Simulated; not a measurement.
With the unnamed program at the r²SCAN level (PAW), BaSnO3 in the cubic perovskite structure (Pm-3m) relaxes to a = 4.131 Å. Ba has 12 nearest neighbours from 2.92 Å (cuboctahedral); Sn has 6 nearest neighbours from 2.07 Å (octahedral). Against the elements it lies at -235 kJ/mol of atoms, with no fitted shifts.

The Kohn–Sham gap is 1.56 eV (indirect). The valence maximum lies at R and the conduction minimum at Γ. HSE06 on the same cell gives 2.51 eV. Gap from r²SCAN with spin–orbit coupling: 1.57 eV. The electron mass is 0.19 mₑ (isotropic).

An equation-of-state fit gives a bulk modulus of 1580 kbar. The relaxed-ion elastic constants in GPa are C11 = 292, C12 = 91.4, C44 = 104. The elastic constants imply a Debye temperature near 517 K. Perturbation theory gives ε∞ = 4.35. Letting the ions move raises it to ε0 = 18.3. Born charges are Ba +2.74, Sn +4.44, O -2.39 e. The phonon dispersion is stable (no imaginary branch). Without the LO–TO term the highest mode at Γ lies at 615 cm⁻¹. Bader charges are Ba +1.58, Sn +2.59, O -1.39 e.

Measured, for comparison: gap (eV) 2.95 [indirect, from the absorption edge of a single crystal; temperature not stated; as given in Hyung Joon Kim, Useong Kim, Tai Hoon Kim et al., Physical Review B (2012), arXiv:1207.0764] against 1.56 (1.57 with spin–orbit coupling); HSE06 2.51; a (Å) 4.116 [temperature not stated; as given in Woong-Jhae Lee, Hyung Joon Kim, Jeonghun Kang et al., Annual Review of Materials Research (2017), arXiv:1707.09778] against 4.131; ε∞ 3.30 [temperature not stated; as given in Jiangang He, Cesare Franchini, Journal of Physics Condensed Matter (2017), arXiv:1706.08159] against 4.35. The calculation is for a static lattice.

The cell was relaxed with r²SCAN under the symmetry of its start. The references are the lowest solids computed at this level, not always the standard phases (solids in place of the gases). Spin–orbit coupling is left out wherever it is not named.

Potentials: the later of the program's two PAW sets.
